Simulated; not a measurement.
TiBr2 (CdI2 type, P-3m1), DFT-PBE with PAW potentials, all energies at zero smearing, with the estimated change up to a 700 eV cutoff added, with one set of potentials and settings (totals compare only within such a set). Cell of 3 atoms (2 Br, 1 Ti): -8069.145 eV.

```tsv
element	reference phase	E (eV/atom)
Br	Cmce, 4 atoms in the cell	-2783.1821
Ti	P6/mmm, 3 atoms in the cell	-2499.6739
```

Formation energy per atom, worked out: (-8069.145 − 2×(-2783.1821) − 1×(-2499.6739))/3 = -1.035 eV/atom (-100 kJ per mol of atoms), at 0 K, without zero-point energy or fitted corrections.

Measured, for comparison: ΔH_f (eV/atom) -1.40 [room temperature; 298 K; as given in Amanda Wang, Ryan Kingsbury, Matthew McDermott et al., Scientific Reports (2021), doi:10.1038/s41598-021-94550-5] against -1.04. The calculation is for a static lattice.

The workflow started from an entry of the Crystallography Open Database (COD). Its standing as an ambient phase is unchecked. Symmetry was held in the PBE relaxation; whether a distortion lowers the energy is not shown. The run is not spin-polarised. A crystal of weakly bound layers computed without a dispersion correction: the cell and the soft elastic constants depend strongly on that. The references are the lowest solids computed at this level, not always the standard phases.

Potentials: the later of the program's two PAW sets.
